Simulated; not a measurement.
## Cu3Au, first-principles data

Cu3Au (Cu3Au type, Pm-3m), a = b = c = 3.7809 Å, α = β = γ = 90.00°.

Space group Pm-3m (No. 221), Cu3Au type; conventional cell a = b = c = 3.7809 Å, α = β = γ = 90.00°.

Method: PBE (plane waves, PAW). The cell and atoms are relaxed at this level. Other levels are named where they apply.

### Cell and energy

```
Item                                                           Result
-----------------------------------------------------  --------------
Volume per atom                                              13.51 Å³
Density                                                   11.91 g/cm³
Formation energy from the elements (no fitted shifts)  -0.043 eV/atom
```

### Electronic structure

```
Property                                                                    Result
------------------------------------  --------------------------------------------
Electronic character                                             metallic (no gap)
Density of states at the Fermi level  0.26 states/eV per atom (mean over ±0.08 eV)
Gap with spin–orbit coupling                                       none (metallic)
```

### Mechanics

```
Property                                                                      Result
--------------------------------------------  --------------------------------------
Bulk modulus (Birch–Murnaghan fit)                                           141 GPa
Pressure derivative B′                                                           5.3
Elastic constants (relaxed ions, GPa)               C11 = 180, C12 = 123, C44 = 64.5
Mechanical stability                          stable (all eigenvalues of C positive)
Hill bulk and shear moduli                                          142 and 46.5 GPa
Young's modulus                                                              126 GPa
Poisson's ratio                                                                 0.35
Debye temperature from the elastic constants                                   278 K
```

### Phonons

```
Quantity                                        Value
-----------------------------  ----------------------
Highest zone-centre frequency                205 cm⁻¹
Zone-centre stability          no imaginary mode at Γ
```

### Charges

```
Quantity                      Value
-------------  --------------------
Bader charges  Cu +0.18, Au -0.53 e
```

Measured values beside these (the calculation is for a static lattice, so differences also hold thermal and zero-point effects unless the basis says static lattice):

| quantity | measured | PBE | basis and source |
|---|---|---|---|
| a (Å) | 3.750 | 3.781 | temperature not stated; as given in Niraj K. Nepal, Santosh Adhikari, Jefferson E. Bates et al., Physical review. B. (2019), arXiv:1905.09348 |
| ΔH_f (eV/atom) | -0.07 | -0.04 | room temperature; 320 K; as given in Niraj K. Nepal, Santosh Adhikari, Jefferson E. Bates et al., Physical review. B. (2019), arXiv:1905.09348 |

Symmetry was held in the PBE relaxation. The run is not spin-polarised. As this level gives no gap, shear constants depend on the k-mesh and smearing (Fermi–Dirac, 0.1 eV here). As this level gives no gap, phonon frequencies hold no LO–TO term and depend on the k-mesh and smearing (Fermi–Dirac, 0.1 eV here). The references are the lowest solids computed at this level, not always the standard phases. Scalar-relativistic: spin–orbit coupling is off unless named, which matters more the heavier the elements.

Potentials: the later of the program's two PAW sets.
